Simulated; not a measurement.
# SiH3 (doublet): one geometry, many settings at distance H1–H2 along a hydrogen transfer = 0.745 Å

Aim: run SiH3 (doublet) at one geometry under a spread of methods and options, and see what each costs and gives.

Computed with an electronic-structure code, Gaussian basis. Level: the settings change from run to run.

5 further runs of the same task are left out: 5 that didn't finish.

## (1) The geometry

The geometry derives from fragments relaxed apart (PBE0/def2-TZVP) and kept rigid, so it is no stationary point. A hydrogen atom is moved between rigid fragments.

4 atoms, charge 0, spin multiplicity 2.

Atoms are counted from 1 here; the program's logs count them from 0.

Bond lengths: H1–H2 0.745 Å, Si3–H4 1.532 Å.

Geometry (Å):

```xyz
4
H3Si
H    -2.67799    0.04794    0.00000
H    -1.93299    0.04794    0.00000
Si    0.14601    0.04794    0.00000
H     0.54245   -1.43158    0.00000
```

## (2) CASSCF(1,6)/def2-mTZVP

in.yaml

```yaml
crystal:
  periodic: [false, false, false]
  atoms:
    - {symbol: H, position_ang: [-2.677988, 0.047936, 0.000000]}
    - {symbol: H, position_ang: [-1.932988, 0.047936, 0.000000]}
    - {symbol: Si, position_ang: [0.146012, 0.047936, 0.000000]}
    - {symbol: H, position_ang: [0.542447, -1.431577, 0.000000]}
basis:
  gaussian: {orbitals: def2-mTZVP}
magnetization: {spin_polarized: false, initial_magnetization: 1}
correlation: {active_space: {window: {electrons: 1, orbitals: 6}, states: [{multiplicity: 2, weights: [0.5, 1, 1, 0.5]}], root: 3}}
```

On the command line:

```bash
$ dft run in.yaml --threads 1 --pin off --events-out ev --progress --plain --max-ram 2393MiB
```

What it wrote:

```text
Functional definition: HF
  name "HF"
  cite "Fock, Z. Phys. 61, 126 (1930) doi:10.1007/BF01340294"
  parent pbe
  exchange = exact_x
  correlation = 0
484 factors; integrals over basis functions are off by at most 2.4e-7 eV
mean field evaluation 1: about -7905.5079 eV, gradient 8.4e0 eV
mean field evaluation 2: about -7905.5059 eV, gradient 8.4e0 eV
mean field evaluation 4: about -7906.0209 eV, gradient 4.5e-1 eV
mean field evaluation 8: about -7906.0224 eV, gradient 3.5e-4 eV
mean field evaluation 16: about -7905.6058 eV, gradient 1.4e-6 eV
mean field evaluation 32: about -7905.6058 eV, gradient 2.4e-1 eV
mean field -7906.02241365 eV, -290.5409648074 hartree, gradient 2.3e-6 eV, S^2 0.750000; 6 other end points of the search recorded, 0 dependent functions left out
reference -7906.02241365 eV, -290.5409648074 hartree; 9, 8 occupied and 22, 23 virtual orbitals, 484 factors
state -7905.97652409 eV, -290.5392783968 hartree
state -7905.55957652 eV, -290.5239558564 hartree
state -7900.81202019 eV, -290.3494863792 hartree
state -7898.70290880 eV, -290.2719779653 hartree
Total energy: -7898.70290880 eV, -290.2719779653 hartree
```

Run time: 0.48 s. Hardware: 1 thread of Arm Neoverse V2, shared host.

From the report: 6 determinants; active occupations (of the averaged states) 0.33, 0.33, 0.17, 0.17, 0.00, 0.00.

## (3) FCI/6-31G

Edit in.yaml of step 2 so:

```diff
@@ -8,4 +8,4 @@
 basis:
-  gaussian: {orbitals: def2-mTZVP}
+  gaussian: {orbitals: 6-31G}
 magnetization: {spin_polarized: false, initial_magnetization: 1}
-correlation: {active_space: {window: {electrons: 1, orbitals: 6}, states: [{multiplicity: 2, weights: [0.5, 1, 1, 0.5]}], root: 3}}
+correlation: {method: fci, electrons: outside_noble_gas}
```

Same command.

What it wrote, cut to the lines that bear on the results:

```text
Functional definition: HF
  name "HF"
  cite "Fock, Z. Phys. 61, 126 (1930) doi:10.1007/BF01340294"
  parent pbe
[...]
384 factors; integrals over basis functions are off by at most 1.1e-7 eV
[...]
mean field -7905.09452649 eV, -290.5068655831 hartree, gradient 1.7e-6 eV, S^2 0.750000; 6 other end points of the search recorded, 0 dependent functions left out
[...]
determinant -7905.09452649 eV, -290.5068655831 hartree, with singles and doubles -7907.07249903 eV, -290.5795547333 hartree
determinant -7904.66043017 eV, -290.4909128373 hartree, with singles and doubles -7906.66384844 eV, -290.5645371010 hartree
determinant -7905.09452649 eV, -290.5068655831 hartree, with singles and doubles -7907.07244229 eV, -290.5795526479 hartree
determinant -7904.66043017 eV, -290.4909128373 hartree, with singles and doubles -7906.66396897 eV, -290.5645415305 hartree
5 core orbitals not correlated: weight in the atoms' cores, before any rotation towards them, 1.000 or more for the frozen orbitals, at most 0.000 for the correlated occupied ones
reference -7905.09452649 eV, -290.5068655831 hartree; 4, 3 occupied and 10, 11 virtual orbitals, 384 factors
state -7907.09307059 eV, -290.5803107239 hartree
Total energy: -7907.09307059 eV, -290.5803107239 hartree
```

It took 1.1 s on 1 thread of Arm Neoverse V2, shared host.

From the report: 176,132 determinants, symmetry A''.

## (4) FCI/STO-3G

Edit in.yaml of step 3 so:

```diff
@@ -8,4 +8,6 @@
 basis:
-  gaussian: {orbitals: 6-31G}
+  gaussian: {orbitals: STO-3G, point_charges: [{charge: 0.50, position_ang: [3.728, 0.140, 0.786]}]}
 magnetization: {spin_polarized: false, initial_magnetization: 1}
-correlation: {method: fci, electrons: outside_noble_gas}
+hamiltonian: {pseudopotentials: {relativity: scalar}}
+correlation: {method: fci, electrons: all}
+accuracy: high
```

Launched as before.

What it wrote:

```text
Functional definition: HF
  name "HF"
  cite "Fock, Z. Phys. 61, 126 (1930) doi:10.1007/BF01340294"
  parent pbe
  exchange = exact_x
  correlation = 0
177 factors; integrals over basis functions are off by at most 1.4e-8 eV
mean field evaluation 1: about -7826.3816 eV, gradient 5.5e0 eV
mean field evaluation 2: about -7826.4029 eV, gradient 5.4e0 eV
mean field evaluation 4: about -7826.6684 eV, gradient 1.5e-1 eV
mean field evaluation 8: about -7826.6573 eV, gradient 2.0e-1 eV
mean field evaluation 16: about -7826.7371 eV, gradient 3.1e-6 eV
mean field evaluation 32: about -7826.7375 eV, gradient 1.0e-2 eV
mean field -7826.73711183 eV, -287.6272837070 hartree, gradient 2.3e-8 eV, S^2 0.750000; 4 other end points of the search recorded, 0 dependent functions left out
mean field evaluation 64: about -7826.7574 eV, gradient 1.1e-1 eV
reference -7826.73711183 eV, -287.6272837070 hartree; 9, 8 occupied and 3, 4 virtual orbitals, 177 factors
state -7828.32567924 eV, -287.6856624822 hartree
Total energy: -7828.32567924 eV, -287.6856624822 hartree
Relativity: scalar
```

Wall time 0.54 s (1 thread of Arm Neoverse V2, shared host).

From the report: 108,900 determinants.

## (5) CCSD(T) on ROHF/aug-cc-pVDZ

in.yaml

```yaml
crystal:
  periodic: [false, false, false]
  atoms:
    - {symbol: H, position_ang: [-2.677988, 0.047936, 0.000000]}
    - {symbol: H, position_ang: [-1.932988, 0.047936, 0.000000]}
    - {symbol: Si, position_ang: [0.146012, 0.047936, 0.000000]}
    - {symbol: H, position_ang: [0.542447, -1.431577, 0.000000]}
basis:
  gaussian: {orbitals: aug-cc-pVDZ}
magnetization: {spin_polarized: false, initial_magnetization: 1}
correlation: {method: ccsd_t, electrons: all}
output: {forces: true}
```

Same command.

What it wrote, cut to the lines that bear on the results:

```text
Functional definition: HF
  name "HF"
  cite "Fock, Z. Phys. 61, 126 (1930) doi:10.1007/BF01340294"
  parent pbe
[...]
529 factors; integrals over basis functions are off by at most 9.2e-4 eV
[...]
mean field -7906.08936250 eV, -290.5434251322 hartree, gradient 2.7e-6 eV, S^2 0.750000; 7 other end points of the search recorded, 0 dependent functions left out
[...]
determinant -7906.08936250 eV, -290.5434251322 hartree, with singles and doubles -7910.05155432 eV, -290.6890329958 hartree
determinant -7905.68750118 eV, -290.5286570010 hartree, with singles and doubles -7909.70467759 eV, -290.6762855112 hartree
determinant -7902.62865385 eV, -290.4162464350 hartree, with singles and doubles -7906.82369849 eV, -290.5704114819 hartree
determinant -7906.08936250 eV, -290.5434251322 hartree, with singles and doubles -7910.01786755 eV, -290.6877950299 hartree
determinant -7905.68750118 eV, -290.5286570010 hartree, with singles and doubles -7909.67120683 eV, -290.6750554832 hartree
reference -7906.08936250 eV, -290.5434251322 hartree; 9, 8 occupied and 45, 46 virtual orbitals, 529 factors
second order -3.00246497 eV of doubles, -0.06594833 eV of singles
cycle   1  -3.92850509 eV  change   -4.0e-8 eV  update   4.0e-6
[...]
cycle   7  -3.92850433 eV  change    8.8e-9 eV  update   1.3e-7
perturbative correction -0.08523609 eV, -0.0031323684 hartree
[...]
Total energy: -7910.10310292 eV, -290.6909273718 hartree
Atom 0 at    -2.677988     0.047936     0.000000 Å, force    -0.926552    -0.157267    -0.000000 eV/Å
Atom 1 at    -1.932988     0.047936     0.000000 Å, force     0.431486     0.045497     0.000000 eV/Å
Atom 2 at     0.146012     0.047936     0.000000 Å, force     0.678546     0.308707     0.000000 eV/Å
Atom 3 at     0.542447    -1.431577     0.000000 Å, force    -0.183480    -0.196937    -0.000000 eV/Å
Dipole moment:    -0.122154    -0.001042    -0.000000 e Å
```

It took 19 s on 1 thread of Arm Neoverse V2, shared host; peak memory 0.28 GiB.

From the report: correlation -4.0137 eV; T1 0.013; largest double amplitude 0.05.

## (6) The runs in one table

```
                                                level         correlated  functions  energy (eV)    time
CASSCF(1,6)/def2-mTZVP (excited root 3 of an average)                            31   -7898.7029  0.48 s
                                            FCI/6-31G  outside noble gas         19   -7907.0931   1.1 s
   FCI/STO-3G (beside a point charge, relativity set)                all         12   -7828.3257  0.54 s
                          CCSD(T) on ROHF/aug-cc-pVDZ                all         54   -7910.1031    19 s
```

## (7) Outcome

| quantity | value |
| --- | --- |
| runs | 4 |
| quickest | CASSCF(1,6)/def2-mTZVP (excited root 3 of an average), 0.48 s |
| slowest | CCSD(T) on ROHF/aug-cc-pVDZ, 19 s |

Total energies in different bases, with other cores or another treatment of relativity can't be set against each other. CCSD(T) on ROHF/aug-cc-pVDZ took 39 times as long as CASSCF(1,6)/def2-mTZVP (excited root 3 of an average); the jobs differ in more than the method.
